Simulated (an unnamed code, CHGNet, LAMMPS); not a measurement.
**Ladder of methods for the elastic constant C12 of corundum (α-Al2O3)**

Reference value: 163 GPa (measured, temperature not stated, no zero-point or thermal correction; as tabulated in Oses et al. (2018), arXiv:1811.08464).

### Question
What do ionic model bush1994, ionic model lewis1985b, ionic model matsui1994, CHGNet 0.3.0, LDA, PBE, PBEsol, r²SCAN, HSE06 give, and how far is each from the reference?

### Answer

| level (code) | value (GPa) | cell (Å³/atom) | difference (%) |
|---|---|---|---|
| ionic model bush1994 (shell model, LAMMPS) | 323 | 8.73 | +98 |
| ionic model lewis1985b (shell model, LAMMPS) | 269 | 7.99 | +65 |
| ionic model matsui1994 (rigid ions, LAMMPS) | 183 | 8.27 | +12.3 |
| CHGNet 0.3.0 | 160 | 8.77 | -1.8 |
| LDA (unnamed code) | 165 | 8.32 | +1.2 |
| PBE (unnamed code) | 149 | 8.76 | -8.6 |
| PBEsol (unnamed code) | 156 | 8.56 | -4.3 |
| r²SCAN (unnamed code) | 163 | 8.49 | 0.0 |
| HSE06 (unnamed code) | 166 | 8.46 | +1.8 |

The reference's temperature isn't stated, so close values are not ranked against it. Off by more than 25 %, or 35 % on the side where a correction would as a rule narrow the miss (bounds picked here): ionic model bush1994 (+98 %), ionic model lewis1985b (+65 %).

The reference isn't brought to a static lattice, while the calculations are for one, so the differences are not the levels' errors alone.  Each level is taken at its own relaxed cell. Cutoffs differ between the levels. The unnamed code's density-functional and Hartree–Fock values are scalar-relativistic unless marked +SOC, with PAW data made under PBE.

Empirical potentials (ionic model bush1994, ionic model lewis1985b, ionic model matsui1994) are fitted to chosen data: where that held the value shown, agreement is built in, and what lay outside the fit can be far off. Machine-learned potentials (CHGNet 0.3.0) are trained on DFT data: a solid inside that data is no test of them.

Differences are worked out from the printed values.

The unnamed code is an electronic-structure program.
